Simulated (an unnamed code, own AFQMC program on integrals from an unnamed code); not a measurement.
**NHO (singlet): AFQMC on the coupled-cluster ladder at scale of all distances = 1.140, cc-pVDZ**

How near does AFQMC come to the top of the ladder for NHO (singlet)?

The runs use the unnamed code, Gaussian basis, and an in-house AFQMC program on its integrals; all values are calculated; cc-pVDZ, frozen cores.

The runs, in order: PBE (unrestricted); r2SCAN (unrestricted); PBE0 (unrestricted); B3LYP (unrestricted); wB97M-V (unrestricted); B2PLYP (unrestricted); CCSD(T) on RHF; CCSDT(Q) on RHF; Phaseless AFQMC, CISD trial on RHF; Phaseless AFQMC, CISD trial on RHF; Free-projection AFQMC, CISD trial on RHF; Phaseless AFQMC, CID trial on RHF; UHF; CCSD(T) on UHF; CCSDT(Q) on UHF; Phaseless AFQMC, CISD trial on UHF; Phaseless AFQMC, CISD trial on UHF; Free-projection AFQMC, CISD trial on UHF.

4 further runs of the same task are left out: 1 for a known fault of the program, 3 that didn't finish.

## 1. What is computed

The geometry derives from a PBE0/def2-TZVP stationary point (not a proven minimum). All distances are scaled together.

3 atoms, charge 0, spin multiplicity 1.

Atoms are counted from 1 here; the program's logs count them from 0.

Bond lengths: N1–O2 1.356 Å, N1–H3 1.212 Å. Angles: O2–N1–H3 108.9°.

## 2. PBE (unrestricted)

The input, in.yaml:

```yaml
crystal:
  periodic: [false, false, false]
  atoms:
    - {symbol: N, position_ang: [0.000000, -0.152664, 0.670875]}
    - {symbol: O, position_ang: [0.000000, 0.076202, -0.666109]}
    - {symbol: H, position_ang: [0.000000, 0.911895, 1.250680]}
basis:
  gaussian: {orbitals: cc-pVDZ}
magnetization: {spin_polarized: true, initial_magnetization: 0}
hamiltonian: {xc: {name: PBE}}
output: {orbitals: {seedname: orbitals}}
```

Command:

```bash
$ dft run in.yaml --threads 1 --pin off --events-out ev --progress --plain --max-ram 1382MiB
```

The program printed:

```text
Functional definition: PBE
  name "PBE"
  cite "Perdew, Burke & Ernzerhof, Phys. Rev. Lett. 77, 3865 (1996) doi:10.1103/PhysRevLett.77.3865"
  parent pbe
  parameter kappa = 0.804
  parameter beta = 0.06672455060314922
  exchange = pbe_x(kappa = kappa, mu = beta*pi^2/3)
  correlation = pbe_c(beta = beta)
391 factors; their error is unknown
mean field evaluation 1: about -3544.9999 eV, gradient 1.7e1 eV
mean field evaluation 2: about -3535.5443 eV, gradient 5.1e1 eV
mean field evaluation 4: about -3546.1417 eV, gradient 3.2e0 eV
mean field evaluation 8: about -3546.1958 eV, gradient 1.3e-2 eV
mean field evaluation 16: about -3546.1686 eV, gradient 8.9e-6 eV
mean field evaluation 32: about -3546.1685 eV, gradient 1.4e-1 eV
mean field evaluation 64: about -3541.7127 eV, gradient 1.8e1 eV
mean field -3546.20397656 eV, -130.3205924351 hartree, gradient 1.4e-5 eV, S^2 0.311091; 11 other end points of the search recorded, 0 dependent functions left out
reference -3546.20398991 eV, -130.3205929258 hartree; 8, 8 occupied and 25, 25 virtual orbitals, 391 factors
Total energy: -3546.20398991 eV, -130.3205929258 hartree
```

Wall time 2.3 s (1 thread of Arm Neoverse V1, shared host).

From the report: ⟨S²⟩ of the determinant 0.311 (pure singlet: 0.00).

## 3. r2SCAN (unrestricted)

in.yaml: that of step 2 with these lines changed.

```diff
@@ -9,3 +9,2 @@
 magnetization: {spin_polarized: true, initial_magnetization: 0}
-hamiltonian: {xc: {name: PBE}}
-output: {orbitals: {seedname: orbitals}}
+hamiltonian: {xc: {name: r2SCAN}}
```

Launched as before.

The program printed, cut to the lines that bear on the results:

```text
Functional definition: r2SCAN
  name "r2SCAN"
  cite "Furness, Kaplan, Ning, Perdew & Sun, J. Phys. Chem. Lett. 11, 8208 (2020) doi:10.1021/acs.jpclett.0c02405"
  cite "Furness, Kaplan, Ning, Perdew & Sun, J. Phys. Chem. Lett. 11, 9248 (2020) doi:10.1021/acs.jpclett.0c03077"
  parent r2scan
[...]
391 factors; their error is unknown
[...]
mean field -3547.86522013 eV, -130.3816420103 hartree, gradient 2.9e-5 eV, S^2 0.407101; 12 other end points of the search recorded, 0 dependent functions left out
reference -3547.86522444 eV, -130.3816421687 hartree; 8, 8 occupied and 25, 25 virtual orbitals, 391 factors
Total energy: -3547.86522444 eV, -130.3816421687 hartree
```

Wall time 6.5 s (1 thread of Arm Neoverse V1, shared host).

From the report: ⟨S²⟩ of the determinant 0.407 (pure singlet: 0.00).

## 4. PBE0 (unrestricted)

in.yaml: that of step 3 with these lines changed.

```diff
@@ -9,2 +9,3 @@
 magnetization: {spin_polarized: true, initial_magnetization: 0}
-hamiltonian: {xc: {name: r2SCAN}}
+hamiltonian: {xc: {name: PBE0}}
+output: {orbitals: {seedname: orbitals}}
```

The command is unchanged.

The program printed, cut to the lines that bear on the results:

```text
Functional definition: PBE0
  name "PBE0"
  cite "Adamo & Barone, J. Chem. Phys. 110, 6158 (1999) doi:10.1063/1.478522"
  cite "Perdew, Burke & Ernzerhof, Phys. Rev. Lett. 77, 3865 (1996) doi:10.1103/PhysRevLett.77.3865"
  parent pbe
[...]
313 factors; integrals over basis functions are off by at most 1.5e-3 eV
[...]
mean field -3545.66717678 eV, -130.3008654072 hartree, gradient 2.2e-5 eV, S^2 0.382662; 5 other end points of the search recorded, 0 dependent functions left out
reference -3545.66718730 eV, -130.3008657937 hartree; 8, 8 occupied and 25, 25 virtual orbitals, 313 factors
Total energy: -3545.66718730 eV, -130.3008657937 hartree
```

It took 1.4 s on 1 thread of Arm Neoverse V1, shared host.

From the report: ⟨S²⟩ of the determinant 0.383 (pure singlet: 0.00).

## 5. B3LYP (unrestricted)

in.yaml: that of step 4 with these lines changed.

```diff
@@ -9,3 +9,2 @@
 magnetization: {spin_polarized: true, initial_magnetization: 0}
-hamiltonian: {xc: {name: PBE0}}
-output: {orbitals: {seedname: orbitals}}
+hamiltonian: {xc: {name: B3LYP}}
```

The command is unchanged.

The program printed, cut to the lines that bear on the results:

```text
Functional definition: B3LYP
  name "B3LYP"
  cite "Stephens, Devlin, Chabalowski & Frisch, J. Phys. Chem. 98, 11623 (1994) doi:10.1021/j100096a001"
  cite "Becke, Phys. Rev. A 38, 3098 (1988) doi:10.1103/PhysRevA.38.3098"
  cite "Lee, Yang & Parr, Phys. Rev. B 37, 785 (1988) doi:10.1103/PhysRevB.37.785"
  cite "Vosko, Wilk & Nusair, Can. J. Phys. 58, 1200 (1980) doi:10.1139/p80-159"
[...]
313 factors; integrals over basis functions are off by at most 1.5e-3 eV
[...]
mean field -3549.61052027 eV, -130.4457806076 hartree, gradient 1.7e-5 eV, S^2 0.318526; 6 other end points of the search recorded, 0 dependent functions left out
reference -3549.61063370 eV, -130.4457847760 hartree; 8, 8 occupied and 25, 25 virtual orbitals, 313 factors
Total energy: -3549.61063370 eV, -130.4457847760 hartree
```

Wall time 1.5 s (1 thread of Arm Neoverse V1, shared host).

From the report: ⟨S²⟩ of the determinant 0.319 (pure singlet: 0.00).

## 6. wB97M-V (unrestricted)

in.yaml: that of step 5 with these lines changed.

```diff
@@ -9,2 +9,3 @@
 magnetization: {spin_polarized: true, initial_magnetization: 0}
-hamiltonian: {xc: {name: B3LYP}}
+hamiltonian: {xc: {name: wB97M-V}}
+output: {orbitals: {seedname: orbitals}}
```

The command is unchanged.

The program printed, cut to the lines that bear on the results:

```text
Functional definition: wB97M-V
  name "wB97M-V"
  cite "Mardirossian & Head-Gordon, J. Chem. Phys. 144, 214110 (2016) doi:10.1063/1.4952647"
  cite "Becke, J. Chem. Phys. 107, 8554 (1997) doi:10.1063/1.475007"
  cite "Vydrov & Van Voorhis, J. Chem. Phys. 133, 244103 (2010) doi:10.1063/1.3521275"
  # Of w^i u^j: cxij and so on, Table III.
[...]
  gx(w, u) = 1 - cx + cx01*u + cx10*w
  gss(w, u) = css00 + css04*u^4 + css10*w + css20*w^2 + css43*w^4*u^3
  gos(w, u) = cos00 + cos10*w + (cos20 + cos21*u)*w^2 + (cos60 + cos61*u)*w^6
[...]
      + integral(e_c_pw_mod_opposite_spin*gos(b97_w_opposite, b97_u_opposite)) + vv10(b, c)
313 factors; integrals over basis functions are off by at most 1.5e-3 eV
75 factors; integrals over basis functions are off by at most 1.3e-5 eV
[...]
mean field -3548.47578589 eV, -130.4040798880 hartree, gradient 5.6e-6 eV, S^2 0.000000; 2 other end points of the search recorded, 0 dependent functions left out
reference -3548.47580297 eV, -130.4040805160 hartree; 8, 8 occupied and 25, 25 virtual orbitals, 313 factors
Total energy: -3548.47580297 eV, -130.4040805160 hartree
```

Run time: 3.5 s. Hardware: 1 thread of Arm Neoverse V1, shared host.

From the report: ⟨S²⟩ of the determinant 0.000 (pure singlet: 0.00).

## 7. B2PLYP (unrestricted)

in.yaml: that of step 6 with these lines changed.

```diff
@@ -9,3 +9,3 @@
 magnetization: {spin_polarized: true, initial_magnetization: 0}
-hamiltonian: {xc: {name: wB97M-V}}
-output: {orbitals: {seedname: orbitals}}
+hamiltonian: {xc: {name: B2PLYP}}
+correlation: {electrons: outside_noble_gas}
```

Same command.

The program printed, cut to the lines that bear on the results:

```text
Functional definition: B2PLYP
  name "B2PLYP"
  cite "Grimme, J. Chem. Phys. 124, 034108 (2006) doi:10.1063/1.2148954"
  cite "Becke, Phys. Rev. A 38, 3098 (1988) doi:10.1103/PhysRevA.38.3098"
  cite "Lee, Yang & Parr, Phys. Rev. B 37, 785 (1988) doi:10.1103/PhysRevB.37.785"
[...]
313 factors; integrals over basis functions are off by at most 1.5e-3 eV
[...]
mean field -3543.15825949 eV, -130.2086643974 hartree, gradient 1.8e-6 eV, S^2 0.487173; 8 other end points of the search recorded, 0 dependent functions left out
2 core orbitals not correlated: weight in the atoms' cores, before any rotation towards them, 1.000 or more for the frozen orbitals, at most 0.000 for the correlated occupied ones
reference -3543.15833340 eV, -130.2086671133 hartree; 6, 6 occupied and 25, 25 virtual orbitals, 313 factors
second order -11.68014698 eV of doubles, -0.00000000 eV of singles
Total energy: -3546.31197308 eV, -130.3245612342 hartree
```

It took 3 s on 1 thread of Arm Neoverse V1, shared host.

From the report: ⟨S²⟩ of the determinant 0.487 (pure singlet: 0.00).

## 8. CCSD(T) on RHF

in.yaml: that of step 7 with these lines changed.

```diff
@@ -8,4 +8,3 @@
   gaussian: {orbitals: cc-pVDZ}
-magnetization: {spin_polarized: true, initial_magnetization: 0}
-hamiltonian: {xc: {name: B2PLYP}}
-correlation: {electrons: outside_noble_gas}
+magnetization: {spin_polarized: false}
+correlation: {method: ccsd_t, electrons: outside_noble_gas, hamiltonian_folder: ham}
```

Launched as before.

The program printed, cut to the lines that bear on the results:

```text
Functional definition: HF
  name "HF"
  cite "Fock, Z. Phys. 61, 126 (1930) doi:10.1007/BF01340294"
  parent pbe
[...]
313 factors; integrals over basis functions are off by at most 1.5e-3 eV
[...]
mean field -3530.24190783 eV, -129.7339972287 hartree, gradient 1.4e-6 eV, S^2 0.000000; 0 other end points of the search recorded, 0 dependent functions left out; unrestricted orbitals would lower it
2 core orbitals not correlated: weight in the atoms' cores, before any rotation towards them, 1.000 or more for the frozen orbitals, at most 0.000 for the correlated occupied ones
reference -3530.24190783 eV, -129.7339972287 hartree; 6, 6 occupied and 25, 25 virtual orbitals, 313 factors
second order -10.52439084 eV of doubles, -0.00000000 eV of singles
cycle   1  -9.95343405 eV  change    5.7e-1 eV  update   1.2e-1
[...]
cycle  13  -10.64834641 eV  change   -1.4e-5 eV  update   3.2e-6
perturbative correction -0.47504555 eV, -0.0174576018 hartree
Total energy: -3541.36529979 eV, -130.1427743435 hartree
```

Run time: 0.39 s. Hardware: 1 thread of Arm Neoverse V1, shared host.

From the report: correlation -11.1234 eV; T1 0.025; largest double amplitude 0.20.

This run also writes the integrals to the folder ham.

## 9. CCSDT(Q) on RHF

in.yaml: that of step 8 with these lines changed.

```diff
@@ -9,2 +9,2 @@
 magnetization: {spin_polarized: false}
-correlation: {method: ccsd_t, electrons: outside_noble_gas, hamiltonian_folder: ham}
+correlation: {method: ccsdt_q, electrons: outside_noble_gas}
```

Launched as before.

The program printed, cut to the lines that bear on the results:

```text
Functional definition: HF
  name "HF"
  cite "Fock, Z. Phys. 61, 126 (1930) doi:10.1007/BF01340294"
  parent pbe
[...]
569 factors; integrals over basis functions are off by at most 1.8e-7 eV
[...]
mean field -3530.24193705 eV, -129.7339983025 hartree, gradient 1.4e-6 eV, S^2 0.000000; 0 other end points of the search recorded, 0 dependent functions left out; unrestricted orbitals would lower it
2 core orbitals not correlated: weight in the atoms' cores, before any rotation towards them, 1.000 or more for the frozen orbitals, at most 0.000 for the correlated occupied ones
reference -3530.24193705 eV, -129.7339983025 hartree; 6, 6 occupied and 25, 25 virtual orbitals, 569 factors
second order -10.52442899 eV of doubles, -0.00000000 eV of singles
cycle   1  -9.95343797 eV  change    5.7e-1 eV  update   1.4e-1
[...]
cycle  20  -11.12325394 eV  change   -6.3e-7 eV  update   3.1e-7
perturbative correction -0.08040489 eV, -0.0029548252 hartree
Total energy: -3541.44559587 eV, -130.1457251702 hartree
```

Run time: 3.8 s. Hardware: 1 thread of Arm Neoverse V1, shared host.

From the report: correlation -11.2037 eV; T1 0.024; largest double amplitude 0.23.

## 10. Phaseless AFQMC, CISD trial on RHF

It reads the integrals that the CCSD(T) run on this determinant wrote.

Command:

```bash
$ afqmc ham --method phaseless --trial cisd --walkers 90 --populations 1 --least-time 40 --time-step 0.005 --steps-per-block 50 --equilibration-blocks 28 --max-blocks 300 --target-error 0.00042 --factor-cut 1e-05 --seed 6802 --release-times 0.24,0.51,0.99,1.62,2.4 --release-step 0.03 --release-every 4 --taylor-order 6
```

The program printed:

```text
orbitals 31  electrons 6 6  factors 226 of 313
reference energy -129.73399723 Eh
CCSD correlation -0.39131937 Eh in 12 cycles, weight of the determinant in the CISD state 0.8499
energy of the start -130.125317 Eh
 block  time / (1/Eh)  mean weight  energy / Eh
     1     0.250  0.9987  -130.119963
     2     0.500  0.9986  -130.134235
     3     0.750  0.9995  -130.136960
     4     1.000  1.0006  -130.139749
     5     1.250  0.9985  -130.150417
     6     1.500  1.0007  -130.161658
     7     1.750  0.9982  -130.143416
     8     2.000  1.0004  -130.141850
     9     2.250  0.9975  -130.138873
    10     2.500  1.0011  -130.149987
    17     4.250  0.9990  -130.158606
    25     6.250  0.9997  -130.136241
    33     8.250  1.0016  -130.148421
    41    10.250  0.9971  -130.132330
    49    12.250  0.9968  -130.132538
    57    14.250  0.9958  -130.134674
    65    16.250  1.0005  -130.167770
    73    18.250  0.9988  -130.126692
    81    20.250  0.9984  -130.143023
    89    22.250  1.0001  -130.136080
    97    24.250  1.0000  -130.142227
   105    26.250  1.0000  -130.136288
   113    28.250  1.0003  -130.150153
   121    30.250  1.0015  -130.150609
   129    32.250  0.9984  -130.120310
   137    34.250  0.9984  -130.125255
   145    36.250  1.0013  -130.142197
   153    38.250  1.0038  -130.163214
   161    40.250  1.0008  -130.162528
   169    42.250  0.9989  -130.125332
   177    44.250  1.0009  -130.148942
   185    46.250  0.9958  -130.148121
   193    48.250  0.9989  -130.131265
   201    50.250  1.0016  -130.137186
   209    52.250  1.0004  -130.135619
   217    54.250  0.9995  -130.131346
   225    56.250  0.9986  -130.160830
   233    58.250  0.9996  -130.220455
   241    60.250  1.0022  -130.148457
   249    62.250  1.0001  -130.145535
   257    64.250  1.0007  -130.150906
   265    66.250  0.9980  -130.135732
   273    68.250  0.9968  -130.143768
   281    70.250  1.0045  -130.173153
   289    72.250  0.9973  -130.159999
   297    74.250  1.0005  -130.136525
   305    76.250  0.9980  -130.156971
   313    78.250  1.0016  -130.149550
   321    80.250  0.9973  -130.135936
blocks merged  error / Eh  count
     1  0.000778  300
     2  0.000933  150
     4  0.001015  75
     8  0.001094  37
    16  0.001187  18
    32  0.001198  9
released: time / (1/Eh)  energy / Eh  error  mean overlap
  0.24  -130.144285  0.001523  1.0030
  0.51  -130.143997  0.000952  0.9968
  0.99  -130.146416  0.001097  1.0085
  1.62  -130.146875  0.001543  0.9993
  2.40  -130.145941  0.001898  1.0196
energy -130.144024 +/- 0.001187 Eh
```

Energy -3541.3993 ± 0.0323 eV. Caveats: constraint bias not in the error; error above the target.

## 11. Phaseless AFQMC, CISD trial on RHF (settings varied)

It reads the integrals that the CCSD(T) run on this determinant wrote.

Command:

```bash
$ afqmc ham --method phaseless --trial cisd --walkers 160 --populations 1 --least-time 40 --time-step 0.04 --steps-per-block 50 --equilibration-blocks 3 --max-blocks 20 --target-error 0.00084 --factor-cut 1e-06 --seed 9896 --release-times 0.2,0.4 --release-step 0.05 --release-every 1 --taylor-order 4
```

The program printed:

```text
orbitals 31  electrons 6 6  factors 257 of 313
reference energy -129.73399723 Eh
CCSD correlation -0.39131939 Eh in 12 cycles, weight of the determinant in the CISD state 0.8499
energy of the start -130.125317 Eh
 block  time / (1/Eh)  mean weight  energy / Eh
     1     2.000  0.9872  -130.134249
     2     4.000  0.9979  -130.140907
     3     6.000  1.0095  -130.144583
     4     8.000  1.0067  -130.139199
     5    10.000  1.0091  -130.143886
     6    12.000  1.0024  -130.132574
     7    14.000  0.9923  -130.144124
     8    16.000  1.0078  -130.154684
     9    18.000  1.0017  -130.145581
    10    20.000  1.0006  -130.135464
    11    22.000  1.0061  -130.148346
    12    24.000  0.9956  -130.139840
    13    26.000  0.9967  -130.142553
    14    28.000  1.0047  -130.132915
    15    30.000  0.9899  -130.140703
    16    32.000  1.0029  -130.133508
    17    34.000  1.0134  -130.144121
    18    36.000  1.0001  -130.139103
    19    38.000  1.0018  -130.147119
    20    40.000  0.9897  -130.142106
    21    42.000  1.0148  -130.153924
    22    44.000  1.0039  -130.140643
    23    46.000  1.0142  -130.149391
blocks merged  error / Eh  count
     1  0.001413  20
     2  0.001346  10
released: time / (1/Eh)  energy / Eh  error  mean overlap
  0.20  -130.144392  0.001387  0.9917
  0.40  -130.144314  0.001010  0.9956
energy -130.142506 +/- 0.001413 Eh
```

Energy -3541.3580 ± 0.0385 eV. The run doesn't count as converged. Caveats: constraint bias not in the error; error not settled; error above the target.

## 12. Free-projection AFQMC, CISD trial on RHF (settings varied)

It reads the integrals that the CCSD(T) run on this determinant wrote.

Command:

```bash
$ afqmc ham --method free --trial cisd --walkers 50 --time-step 0.08 --max-blocks 120 --target-error 0.00084 --factor-cut 0.001 --seed 9125 --times 0.0,0.48,0.96,2.0,3.04,4.0 --taylor-order 6
```

The program printed:

```text
orbitals 31  electrons 6 6  factors 160 of 313
reference energy -129.73399723 Eh
CCSD correlation -0.39129805 Eh in 12 cycles, weight of the determinant in the CISD state 0.8499
repeat  energy at the last time / Eh  error
    10  -130.142951  0.003988
    20  -130.150116  0.007541
    30  -130.152443  0.006253
    40  -130.148679  0.005260
    50  -130.147187  0.004412
    60  -130.147773  0.003830
    70  -130.150234  0.003737
    80  -130.149081  0.003543
    90  -130.149971  0.003345
   100  -130.150015  0.003429
   110  -130.149201  0.003215
   120  -130.151448  0.003579
time / (1/Eh)  energy / Eh  error  mean overlap
  0.00  -130.127282  0.001201  1.1780
  0.48  -130.141384  0.000795  1.1839
  0.96  -130.143544  0.000747  1.2143
  2.00  -130.145643  0.001282  1.2344
  3.04  -130.145885  0.002075  1.2307
  4.00  -130.151448  0.003579  1.2155
energy -130.151448 +/- 0.003579 Eh
```

Energy -3541.6013 ± 0.0974 eV. The run doesn't count as converged. Caveats: remainder of the start not in the error; error above the target.

## 13. Phaseless AFQMC, CID trial on RHF (settings varied)

It reads the integrals that the CCSD(T) run on this determinant wrote.

Command:

```bash
$ afqmc ham --method phaseless --trial cid --walkers 2 --populations 1 --least-time 40 --time-step 0.01 --steps-per-block 5 --equilibration-blocks 120 --max-blocks 1200 --target-error 0.00084 --factor-cut 1e-05 --seed 109 --taylor-order 6
```

The program printed:

```text
orbitals 31  electrons 6 6  factors 226 of 313
reference energy -129.73399723 Eh
CCSD correlation -0.39131937 Eh in 12 cycles, weight of the determinant in the CISD state 0.8499
energy of the start -130.125675 Eh
 block  time / (1/Eh)  mean weight  energy / Eh
     1     0.050  1.0377  -130.123770
     2     0.100  0.9957  -130.124128
     3     0.150  0.9985  -130.123956
     4     0.200  0.9880  -130.121992
     5     0.250  0.9855  -130.118161
     6     0.300  0.9944  -130.129179
     7     0.350  0.9974  -130.119832
     8     0.400  1.0086  -130.113200
     9     0.450  1.0106  -130.121339
    10     0.500  1.0100  -130.121634
    34     1.700  0.9975  -130.146345
    67     3.350  0.9866  -130.114375
   100     5.000  0.9566  -130.181151
   133     6.650  1.0194  -130.156620
   166     8.300  0.9775  -130.130695
   199     9.950  1.0163  -130.153472
   232    11.600  0.9989  -130.123088
   265    13.250  0.9817  -130.133601
   298    14.900  0.9705  -130.093046
   331    16.550  1.0381  -130.125944
   364    18.200  0.9906  -130.145195
   397    19.850  1.0111  -130.123783
   430    21.500  1.0279  -130.138788
   463    23.150  0.9882  -130.107781
   496    24.800  1.0075  -130.132002
   529    26.450  0.9687  -130.134869
   562    28.100  0.9646  -130.120811
   595    29.750  1.0061  -130.078974
   628    31.400  0.9929  -130.078872
   661    33.050  1.0521  -130.169793
   694    34.700  0.9862  -129.990195
   727    36.350  1.0806  -130.220703
   760    38.000  1.0368  -130.130398
   793    39.650  0.9911  -130.171019
   826    41.300  1.0069  -130.173245
   859    42.950  1.0211  -130.114138
   892    44.600  1.0327  -130.151380
   925    46.250  0.9684  -130.178974
   958    47.900  0.9549  -130.138840
   991    49.550  0.9974  -130.134979
  1024    51.200  0.9757  -130.165649
  1057    52.850  0.9518  -130.139517
  1090    54.500  0.9850  -130.148371
  1123    56.150  0.9930  -130.155302
  1156    57.800  0.9829  -130.131583
  1189    59.450  0.9853  -130.139701
  1222    61.100  1.0292  -130.151525
  1255    62.750  1.0047  -130.105755
  1288    64.400  1.0383  -130.251941
blocks merged  error / Eh  count
     1  0.002358  1200
     2  0.003032  600
     4  0.003808  300
     8  0.004857  150
    16  0.005728  75
    32  0.006268  37
    64  0.007756  18
   128  0.009711  9
energy -130.151201 +/- 0.007756 Eh
```

Energy -3541.5946 ± 0.2110 eV. The run doesn't count as converged. Caveats: constraint bias not in the error; halves of the run differ; error above the target. The error still grows with block length (0.1706 to 0.2642 eV), so the bar may be too small.

(Part 1 of 2 ends here.)
